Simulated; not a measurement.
# B2H (quartet): PBE, BLYP, r2SCAN over a scan of the distance B1–H3, 6-31G, part 2 of 3

Gaussian basis; 6-31G, all electrons in the functionals.

**19. BLYP, 1.907 Å**

in.yaml

```yaml
crystal:
  periodic: [false, false, false]
  atoms:
    - {symbol: B, position_ang: [0.000000, 0.000000, -0.128858]}
    - {symbol: B, position_ang: [0.000000, 0.000000, -1.649285]}
    - {symbol: H, position_ang: [0.000000, 0.000000, 1.778142]}
basis:
  gaussian: {orbitals: 6-31G}
magnetization: {spin_polarized: true, initial_magnetization: 3}
hamiltonian: {xc: {name: BLYP}}
```

Started as:

```sh
$ dft run in.yaml --threads 1 --pin off --events-out ev --progress --plain --max-ram 2393MiB
```

Standard output (excerpt; [...] marks lines left out):

```text
Functional definition: BLYP
  name "BLYP"
  cite "Becke, Phys. Rev. A 38, 3098 (1988) doi:10.1103/PhysRevA.38.3098"
  cite "Lee, Yang & Parr, Phys. Rev. B 37, 785 (1988) doi:10.1103/PhysRevB.37.785"
[...]
284 factors; integrals over basis functions are off by at most 1.9e-4 eV
[...]
mean field -1359.69469230 eV, -49.9678583078 hartree, gradient 9.7e-6 eV, S^2 3.758126; 0 other end points of the search recorded, 0 dependent functions left out
reference -1359.69497257 eV, -49.9678686076 hartree; 7, 4 occupied and 13, 16 virtual orbitals, 284 factors
Total energy: -1359.69497257 eV, -49.9678686076 hartree
```

Wall time 0.55 s (1 thread of Intel Xeon at 2.50GHz, shared host).

From the report: ⟨S²⟩ of the determinant 3.758 (pure quartet: 3.75).

From 1.178 Å: +2.395 eV.

**20. BLYP, 2.190 Å**

in.yaml

```yaml
crystal:
  periodic: [false, false, false]
  atoms:
    - {symbol: B, position_ang: [0.000000, 0.000000, -0.223191]}
    - {symbol: B, position_ang: [0.000000, 0.000000, -1.743618]}
    - {symbol: H, position_ang: [0.000000, 0.000000, 1.966809]}
basis:
  gaussian: {orbitals: 6-31G}
magnetization: {spin_polarized: true, initial_magnetization: 3}
hamiltonian: {xc: {name: BLYP}}
```

Same command.

Standard output (excerpt; [...] marks lines left out):

```text
Functional definition: BLYP
  name "BLYP"
  cite "Becke, Phys. Rev. A 38, 3098 (1988) doi:10.1103/PhysRevA.38.3098"
  cite "Lee, Yang & Parr, Phys. Rev. B 37, 785 (1988) doi:10.1103/PhysRevB.37.785"
[...]
284 factors; integrals over basis functions are off by at most 1.5e-4 eV
[...]
mean field -1358.72229397 eV, -49.9321233282 hartree, gradient 1.1e-5 eV, S^2 3.773187; 2 other end points of the search recorded, 0 dependent functions left out
reference -1358.72258391 eV, -49.9321339835 hartree; 7, 4 occupied and 13, 16 virtual orbitals, 284 factors
Total energy: -1358.72258391 eV, -49.9321339835 hartree
```

Run time: 0.61 s. Hardware: 1 thread of Intel Xeon at 2.50GHz, shared host.

From the report: ⟨S²⟩ of the determinant 3.773 (pure quartet: 3.75).

From 1.178 Å: +3.368 eV.

**21. BLYP, 2.629 Å**

in.yaml

```yaml
crystal:
  periodic: [false, false, false]
  atoms:
    - {symbol: B, position_ang: [0.000000, 0.000000, -0.369524]}
    - {symbol: B, position_ang: [0.000000, 0.000000, -1.889951]}
    - {symbol: H, position_ang: [0.000000, 0.000000, 2.259476]}
basis:
  gaussian: {orbitals: 6-31G}
magnetization: {spin_polarized: true, initial_magnetization: 3}
hamiltonian: {xc: {name: BLYP}}
```

Same command.

Standard output (excerpt; [...] marks lines left out):

```text
Functional definition: BLYP
  name "BLYP"
  cite "Becke, Phys. Rev. A 38, 3098 (1988) doi:10.1103/PhysRevA.38.3098"
  cite "Lee, Yang & Parr, Phys. Rev. B 37, 785 (1988) doi:10.1103/PhysRevB.37.785"
[...]
284 factors; integrals over basis functions are off by at most 1.5e-4 eV
[...]
mean field -1357.76334915 eV, -49.8968827562 hartree, gradient 1.4e-5 eV, S^2 4.006660; 5 other end points of the search recorded, 0 dependent functions left out
reference -1357.76365238 eV, -49.8968938995 hartree; 7, 4 occupied and 13, 16 virtual orbitals, 284 factors
Total energy: -1357.76365238 eV, -49.8968938995 hartree
```

Run time: 1.1 s. Hardware: 1 thread of Intel Xeon at 2.50GHz, shared host.

From the report: ⟨S²⟩ of the determinant 4.007 (pure quartet: 3.75).

From 1.178 Å: +4.327 eV.

**22. BLYP, 3.233 Å**

in.yaml

```yaml
crystal:
  periodic: [false, false, false]
  atoms:
    - {symbol: B, position_ang: [0.000000, 0.000000, -0.570858]}
    - {symbol: B, position_ang: [0.000000, 0.000000, -2.091285]}
    - {symbol: H, position_ang: [0.000000, 0.000000, 2.662142]}
basis:
  gaussian: {orbitals: 6-31G}
magnetization: {spin_polarized: true, initial_magnetization: 3}
hamiltonian: {xc: {name: BLYP}}
```

Same command.

Standard output (excerpt; [...] marks lines left out):

```text
Functional definition: BLYP
  name "BLYP"
  cite "Becke, Phys. Rev. A 38, 3098 (1988) doi:10.1103/PhysRevA.38.3098"
  cite "Lee, Yang & Parr, Phys. Rev. B 37, 785 (1988) doi:10.1103/PhysRevB.37.785"
[...]
284 factors; integrals over basis functions are off by at most 1.5e-4 eV
[...]
mean field -1357.39535949 eV, -49.8833593858 hartree, gradient 9.8e-6 eV, S^2 4.191072; 12 other end points of the search recorded, 0 dependent functions left out
reference -1357.39568371 eV, -49.8833713004 hartree; 7, 4 occupied and 13, 16 virtual orbitals, 284 factors
Total energy: -1357.39568371 eV, -49.8833713004 hartree
```

It took 3 s on 1 thread of Intel Xeon at 2.50GHz, shared host.

From the report: ⟨S²⟩ of the determinant 4.191 (pure quartet: 3.75).

From 1.178 Å: +4.695 eV.

**23. BLYP, 3.995 Å**

in.yaml

```yaml
crystal:
  periodic: [false, false, false]
  atoms:
    - {symbol: B, position_ang: [0.000000, 0.000000, -0.824858]}
    - {symbol: B, position_ang: [0.000000, 0.000000, -2.345285]}
    - {symbol: H, position_ang: [0.000000, 0.000000, 3.170142]}
basis:
  gaussian: {orbitals: 6-31G}
magnetization: {spin_polarized: true, initial_magnetization: 3}
hamiltonian: {xc: {name: BLYP}}
```

Launched as before.

Standard output (excerpt; [...] marks lines left out):

```text
Functional definition: BLYP
  name "BLYP"
  cite "Becke, Phys. Rev. A 38, 3098 (1988) doi:10.1103/PhysRevA.38.3098"
  cite "Lee, Yang & Parr, Phys. Rev. B 37, 785 (1988) doi:10.1103/PhysRevB.37.785"
[...]
284 factors; integrals over basis functions are off by at most 2.3e-4 eV
[...]
mean field -1357.31754591 eV, -49.8804997892 hartree, gradient 9.8e-6 eV, S^2 4.213460; 12 other end points of the search recorded, 0 dependent functions left out
reference -1357.31789454 eV, -49.8805126011 hartree; 7, 4 occupied and 13, 16 virtual orbitals, 284 factors
Total energy: -1357.31789454 eV, -49.8805126011 hartree
```

Run time: 3.6 s. Hardware: 1 thread of Intel Xeon at 2.50GHz, shared host.

From the report: ⟨S²⟩ of the determinant 4.213 (pure quartet: 3.75).

From 1.178 Å: +4.773 eV.

**24. r2SCAN, 0.957 Å**

in.yaml

```yaml
crystal:
  periodic: [false, false, false]
  atoms:
    - {symbol: B, position_ang: [0.000000, 0.000000, 0.187809]}
    - {symbol: B, position_ang: [0.000000, 0.000000, -1.332618]}
    - {symbol: H, position_ang: [0.000000, 0.000000, 1.144809]}
basis:
  gaussian: {orbitals: 6-31G}
magnetization: {spin_polarized: true, initial_magnetization: 3}
hamiltonian: {xc: {name: r2SCAN}}
```

Launched as before.

Standard output (excerpt; [...] marks lines left out):

```text
Functional definition: r2SCAN
  name "r2SCAN"
  cite "Furness, Kaplan, Ning, Perdew & Sun, J. Phys. Chem. Lett. 11, 8208 (2020) doi:10.1021/acs.jpclett.0c02405"
  cite "Furness, Kaplan, Ning, Perdew & Sun, J. Phys. Chem. Lett. 11, 9248 (2020) doi:10.1021/acs.jpclett.0c03077"
  parent r2scan
[...]
284 factors; integrals over basis functions are off by at most 1.3e-4 eV
[...]
mean field -1361.05992791 eV, -50.0180297910 hartree, gradient 4.4e-5 eV, S^2 3.753723; 0 other end points of the search recorded, 0 dependent functions left out
reference -1361.05993493 eV, -50.0180300493 hartree; 7, 4 occupied and 13, 16 virtual orbitals, 284 factors
Total energy: -1361.05993493 eV, -50.0180300493 hartree
```

It took 1 s on 1 thread of Intel Xeon at 2.50GHz, shared host.

From the report: ⟨S²⟩ of the determinant 3.754 (pure quartet: 3.75).

**25. r2SCAN, 1.060 Å**

in.yaml

```yaml
crystal:
  periodic: [false, false, false]
  atoms:
    - {symbol: B, position_ang: [0.000000, 0.000000, 0.153476]}
    - {symbol: B, position_ang: [0.000000, 0.000000, -1.366951]}
    - {symbol: H, position_ang: [0.000000, 0.000000, 1.213476]}
basis:
  gaussian: {orbitals: 6-31G}
magnetization: {spin_polarized: true, initial_magnetization: 3}
hamiltonian: {xc: {name: r2SCAN}}
output: {forces: true}
```

Same command.

Standard output:

```text
Functional definition: r2SCAN
  name "r2SCAN"
  cite "Furness, Kaplan, Ning, Perdew & Sun, J. Phys. Chem. Lett. 11, 8208 (2020) doi:10.1021/acs.jpclett.0c02405"
  cite "Furness, Kaplan, Ning, Perdew & Sun, J. Phys. Chem. Lett. 11, 9248 (2020) doi:10.1021/acs.jpclett.0c03077"
  parent r2scan
  parameter k0 = 0.174
  parameter k1 = 0.065
  parameter a1 = 4.9479
  exchange = r2scan_x(k0 = k0, k1 = k1, a1 = a1)
  correlation = r2scan_c
284 factors; integrals over basis functions are off by at most 1.8e-4 eV
mean field evaluation 1: about -1360.9368 eV, gradient 1.0e1 eV
mean field evaluation 2: about -1360.2760 eV, gradient 1.3e1 eV
mean field evaluation 4: about -1361.8192 eV, gradient 3.3e-1 eV
mean field evaluation 8: about -1361.8138 eV, gradient 3.1e-3 eV
mean field -1361.81375603 eV, -50.0457324638 hartree, gradient 4.9e-5 eV, S^2 3.754246; 0 other end points of the search recorded, 0 dependent functions left out
the calculation of the forces begins
reference -1361.81376305 eV, -50.0457327215 hartree; 7, 4 occupied and 13, 16 virtual orbitals, 284 factors
Total energy: -1361.81376305 eV, -50.0457327215 hartree
Atom 0 at     0.000000     0.000000     0.153476 Å, force     0.000000     0.000000    -3.808658 eV/Å
Atom 1 at     0.000000     0.000000    -1.366951 Å, force    -0.000000    -0.000000    -0.570857 eV/Å
Atom 2 at     0.000000     0.000000     1.213476 Å, force    -0.000000    -0.000000     4.379514 eV/Å
Dipole moment:    -0.000000     0.000000     0.090501 e Å
```

It took 1.7 s on 1 thread of Intel Xeon at 2.50GHz, shared host.

From the report: ⟨S²⟩ of the determinant 3.754 (pure quartet: 3.75).

**26. r2SCAN, 1.178 Å**

in.yaml

```yaml
crystal:
  periodic: [false, false, false]
  atoms:
    - {symbol: B, position_ang: [0.000000, 0.000000, 0.114060]}
    - {symbol: B, position_ang: [0.000000, 0.000000, -1.406367]}
    - {symbol: H, position_ang: [0.000000, 0.000000, 1.292307]}
basis:
  gaussian: {orbitals: 6-31G}
magnetization: {spin_polarized: true, initial_magnetization: 3}
hamiltonian: {xc: {name: r2SCAN}}
output: {forces: true}
```

Same command.

Standard output:

```text
Functional definition: r2SCAN
  name "r2SCAN"
  cite "Furness, Kaplan, Ning, Perdew & Sun, J. Phys. Chem. Lett. 11, 8208 (2020) doi:10.1021/acs.jpclett.0c02405"
  cite "Furness, Kaplan, Ning, Perdew & Sun, J. Phys. Chem. Lett. 11, 9248 (2020) doi:10.1021/acs.jpclett.0c03077"
  parent r2scan
  parameter k0 = 0.174
  parameter k1 = 0.065
  parameter a1 = 4.9479
  exchange = r2scan_x(k0 = k0, k1 = k1, a1 = a1)
  correlation = r2scan_c
284 factors; integrals over basis functions are off by at most 2.3e-4 eV
mean field evaluation 1: about -1361.3992 eV, gradient 8.6e0 eV
mean field evaluation 2: about -1361.0692 eV, gradient 1.1e1 eV
mean field evaluation 4: about -1362.0572 eV, gradient 3.7e-1 eV
mean field evaluation 8: about -1362.0526 eV, gradient 2.2e-3 eV
mean field -1362.05258450 eV, -50.0545092481 hartree, gradient 2.7e-5 eV, S^2 3.755073; 0 other end points of the search recorded, 0 dependent functions left out
the calculation of the forces begins
reference -1362.05259148 eV, -50.0545095046 hartree; 7, 4 occupied and 13, 16 virtual orbitals, 284 factors
Total energy: -1362.05259148 eV, -50.0545095046 hartree
Atom 0 at     0.000000     0.000000     0.114060 Å, force     0.000000     0.000000     0.540752 eV/Å
Atom 1 at     0.000000     0.000000    -1.406367 Å, force    -0.000000    -0.000000    -0.618611 eV/Å
Atom 2 at     0.000000     0.000000     1.292307 Å, force    -0.000000    -0.000000     0.077858 eV/Å
Dipole moment:     0.000000     0.000000     0.074519 e Å
```

It took 1.1 s on 1 thread of Intel Xeon at 2.50GHz, shared host.

From the report: ⟨S²⟩ of the determinant 3.755 (pure quartet: 3.75).

**27. r2SCAN, 1.276 Å**

in.yaml

```yaml
crystal:
  periodic: [false, false, false]
  atoms:
    - {symbol: B, position_ang: [0.000000, 0.000000, 0.081476]}
    - {symbol: B, position_ang: [0.000000, 0.000000, -1.438951]}
    - {symbol: H, position_ang: [0.000000, 0.000000, 1.357476]}
basis:
  gaussian: {orbitals: 6-31G}
magnetization: {spin_polarized: true, initial_magnetization: 3}
hamiltonian: {xc: {name: r2SCAN}}
```

The command is unchanged.

Standard output (excerpt; [...] marks lines left out):

```text
Functional definition: r2SCAN
  name "r2SCAN"
  cite "Furness, Kaplan, Ning, Perdew & Sun, J. Phys. Chem. Lett. 11, 8208 (2020) doi:10.1021/acs.jpclett.0c02405"
  cite "Furness, Kaplan, Ning, Perdew & Sun, J. Phys. Chem. Lett. 11, 9248 (2020) doi:10.1021/acs.jpclett.0c03077"
  parent r2scan
[...]
284 factors; integrals over basis functions are off by at most 2.5e-4 eV
[...]
mean field -1361.95169412 eV, -50.0508015949 hartree, gradient 1.7e-5 eV, S^2 3.756013; 0 other end points of the search recorded, 0 dependent functions left out
reference -1361.95170110 eV, -50.0508018513 hartree; 7, 4 occupied and 13, 16 virtual orbitals, 284 factors
Total energy: -1361.95170110 eV, -50.0508018513 hartree
```

Run time: 1.1 s. Hardware: 1 thread of Intel Xeon at 2.50GHz, shared host.

From the report: ⟨S²⟩ of the determinant 3.756 (pure quartet: 3.75).

From 1.178 Å: +0.101 eV.

**28. r2SCAN, 1.416 Å**

in.yaml

```yaml
crystal:
  periodic: [false, false, false]
  atoms:
    - {symbol: B, position_ang: [0.000000, 0.000000, 0.034809]}
    - {symbol: B, position_ang: [0.000000, 0.000000, -1.485618]}
    - {symbol: H, position_ang: [0.000000, 0.000000, 1.450809]}
basis:
  gaussian: {orbitals: 6-31G}
magnetization: {spin_polarized: true, initial_magnetization: 3}
hamiltonian: {xc: {name: r2SCAN}}
output: {forces: true}
```

Launched as before.

Standard output:

```text
Functional definition: r2SCAN
  name "r2SCAN"
  cite "Furness, Kaplan, Ning, Perdew & Sun, J. Phys. Chem. Lett. 11, 8208 (2020) doi:10.1021/acs.jpclett.0c02405"
  cite "Furness, Kaplan, Ning, Perdew & Sun, J. Phys. Chem. Lett. 11, 9248 (2020) doi:10.1021/acs.jpclett.0c03077"
  parent r2scan
  parameter k0 = 0.174
  parameter k1 = 0.065
  parameter a1 = 4.9479
  exchange = r2scan_x(k0 = k0, k1 = k1, a1 = a1)
  correlation = r2scan_c
284 factors; integrals over basis functions are off by at most 2.5e-4 eV
mean field evaluation 1: about -1361.1068 eV, gradient 6.8e0 eV
mean field evaluation 2: about -1361.1000 eV, gradient 7.3e0 eV
mean field evaluation 4: about -1361.5555 eV, gradient 5.3e-1 eV
mean field evaluation 8: about -1361.5540 eV, gradient 5.5e-3 eV
mean field -1361.55404408 eV, -50.0361882254 hartree, gradient 1.7e-5 eV, S^2 3.757979; 0 other end points of the search recorded, 0 dependent functions left out
the calculation of the forces begins
reference -1361.55405110 eV, -50.0361884835 hartree; 7, 4 occupied and 13, 16 virtual orbitals, 284 factors
Total energy: -1361.55405110 eV, -50.0361884835 hartree
Atom 0 at     0.000000     0.000000     0.034809 Å, force     0.000000    -0.000000     4.191860 eV/Å
Atom 1 at     0.000000     0.000000    -1.485618 Å, force    -0.000000     0.000000    -0.687721 eV/Å
Atom 2 at     0.000000     0.000000     1.450809 Å, force    -0.000000     0.000000    -3.504139 eV/Å
Dipole moment:    -0.000000     0.000000     0.032592 e Å
```

It took 1.9 s on 1 thread of Intel Xeon at 2.50GHz, shared host.

From the report: ⟨S²⟩ of the determinant 3.758 (pure quartet: 3.75).

From 1.178 Å: +0.499 eV.

**29. r2SCAN, 1.588 Å**

in.yaml

```yaml
crystal:
  periodic: [false, false, false]
  atoms:
    - {symbol: B, position_ang: [0.000000, 0.000000, -0.022524]}
    - {symbol: B, position_ang: [0.000000, 0.000000, -1.542951]}
    - {symbol: H, position_ang: [0.000000, 0.000000, 1.565476]}
basis:
  gaussian: {orbitals: 6-31G}
magnetization: {spin_polarized: true, initial_magnetization: 3}
hamiltonian: {xc: {name: r2SCAN}}
```

Launched as before.

Standard output (excerpt; [...] marks lines left out):

```text
Functional definition: r2SCAN
  name "r2SCAN"
  cite "Furness, Kaplan, Ning, Perdew & Sun, J. Phys. Chem. Lett. 11, 8208 (2020) doi:10.1021/acs.jpclett.0c02405"
  cite "Furness, Kaplan, Ning, Perdew & Sun, J. Phys. Chem. Lett. 11, 9248 (2020) doi:10.1021/acs.jpclett.0c03077"
  parent r2scan
[...]
284 factors; integrals over basis functions are off by at most 2.7e-4 eV
[...]
mean field -1360.88083167 eV, -50.0114481258 hartree, gradient 3.9e-5 eV, S^2 3.762297; 0 other end points of the search recorded, 0 dependent functions left out
reference -1360.88083877 eV, -50.0114483868 hartree; 7, 4 occupied and 13, 16 virtual orbitals, 284 factors
Total energy: -1360.88083877 eV, -50.0114483868 hartree
```

Wall time 1.2 s (1 thread of Intel Xeon at 2.50GHz, shared host).

From the report: ⟨S²⟩ of the determinant 3.762 (pure quartet: 3.75).

From 1.178 Å: +1.172 eV.

**30. r2SCAN, 1.907 Å**

in.yaml

```yaml
crystal:
  periodic: [false, false, false]
  atoms:
    - {symbol: B, position_ang: [0.000000, 0.000000, -0.128858]}
    - {symbol: B, position_ang: [0.000000, 0.000000, -1.649285]}
    - {symbol: H, position_ang: [0.000000, 0.000000, 1.778142]}
basis:
  gaussian: {orbitals: 6-31G}
magnetization: {spin_polarized: true, initial_magnetization: 3}
hamiltonian: {xc: {name: r2SCAN}}
```

Same command.

Standard output (excerpt; [...] marks lines left out):

```text
Functional definition: r2SCAN
  name "r2SCAN"
  cite "Furness, Kaplan, Ning, Perdew & Sun, J. Phys. Chem. Lett. 11, 8208 (2020) doi:10.1021/acs.jpclett.0c02405"
  cite "Furness, Kaplan, Ning, Perdew & Sun, J. Phys. Chem. Lett. 11, 9248 (2020) doi:10.1021/acs.jpclett.0c03077"
  parent r2scan
[...]
284 factors; integrals over basis functions are off by at most 1.9e-4 eV
[...]
mean field -1359.55979358 eV, -49.9629008713 hartree, gradient 1.8e-5 eV, S^2 3.800135; 2 other end points of the search recorded, 0 dependent functions left out
reference -1359.55980074 eV, -49.9629011346 hartree; 7, 4 occupied and 13, 16 virtual orbitals, 284 factors
Total energy: -1359.55980074 eV, -49.9629011346 hartree
```

Wall time 1.5 s (1 thread of Intel Xeon at 2.50GHz, shared host).

From the report: ⟨S²⟩ of the determinant 3.800 (pure quartet: 3.75).

From 1.178 Å: +2.493 eV.

**31. r2SCAN, 2.190 Å**

in.yaml

```yaml
crystal:
  periodic: [false, false, false]
  atoms:
    - {symbol: B, position_ang: [0.000000, 0.000000, -0.223191]}
    - {symbol: B, position_ang: [0.000000, 0.000000, -1.743618]}
    - {symbol: H, position_ang: [0.000000, 0.000000, 1.966809]}
basis:
  gaussian: {orbitals: 6-31G}
magnetization: {spin_polarized: true, initial_magnetization: 3}
hamiltonian: {xc: {name: r2SCAN}}
```

The command is unchanged.

Standard output (excerpt; [...] marks lines left out):

```text
Functional definition: r2SCAN
  name "r2SCAN"
  cite "Furness, Kaplan, Ning, Perdew & Sun, J. Phys. Chem. Lett. 11, 8208 (2020) doi:10.1021/acs.jpclett.0c02405"
  cite "Furness, Kaplan, Ning, Perdew & Sun, J. Phys. Chem. Lett. 11, 9248 (2020) doi:10.1021/acs.jpclett.0c03077"
  parent r2scan
[...]
284 factors; integrals over basis functions are off by at most 1.5e-4 eV
[...]
mean field -1358.63972999 eV, -49.9290891579 hartree, gradient 1.4e-5 eV, S^2 4.137016; 0 other end points of the search recorded, 0 dependent functions left out
reference -1358.63973750 eV, -49.9290894340 hartree; 7, 4 occupied and 13, 16 virtual orbitals, 284 factors
Total energy: -1358.63973750 eV, -49.9290894340 hartree
```

Wall time 1.8 s (1 thread of Intel Xeon at 2.50GHz, shared host).

From the report: ⟨S²⟩ of the determinant 4.137 (pure quartet: 3.75).

From 1.178 Å: +3.413 eV.

**32. r2SCAN, 2.629 Å**

in.yaml

```yaml
crystal:
  periodic: [false, false, false]
  atoms:
    - {symbol: B, position_ang: [0.000000, 0.000000, -0.369524]}
    - {symbol: B, position_ang: [0.000000, 0.000000, -1.889951]}
    - {symbol: H, position_ang: [0.000000, 0.000000, 2.259476]}
basis:
  gaussian: {orbitals: 6-31G}
magnetization: {spin_polarized: true, initial_magnetization: 3}
hamiltonian: {xc: {name: r2SCAN}}
```

Same command.

Standard output (excerpt; [...] marks lines left out):

```text
Functional definition: r2SCAN
  name "r2SCAN"
  cite "Furness, Kaplan, Ning, Perdew & Sun, J. Phys. Chem. Lett. 11, 8208 (2020) doi:10.1021/acs.jpclett.0c02405"
  cite "Furness, Kaplan, Ning, Perdew & Sun, J. Phys. Chem. Lett. 11, 9248 (2020) doi:10.1021/acs.jpclett.0c03077"
  parent r2scan
[...]
284 factors; integrals over basis functions are off by at most 1.5e-4 eV
[...]
mean field -1357.93986932 eV, -49.9033697527 hartree, gradient 1.4e-5 eV, S^2 4.499051; 5 other end points of the search recorded, 0 dependent functions left out
reference -1357.93987726 eV, -49.9033700444 hartree; 7, 4 occupied and 13, 16 virtual orbitals, 284 factors
Total energy: -1357.93987726 eV, -49.9033700444 hartree
```

Wall time 4.2 s (1 thread of Intel Xeon at 2.50GHz, shared host).

From the report: ⟨S²⟩ of the determinant 4.499 (pure quartet: 3.75). The determinant is far from a pure spin state, so its energy mixes those of several spin states (harmless only where they are near-degenerate, as at dissociation).

From 1.178 Å: +4.113 eV.

(Part 2 of 3 ends here.)
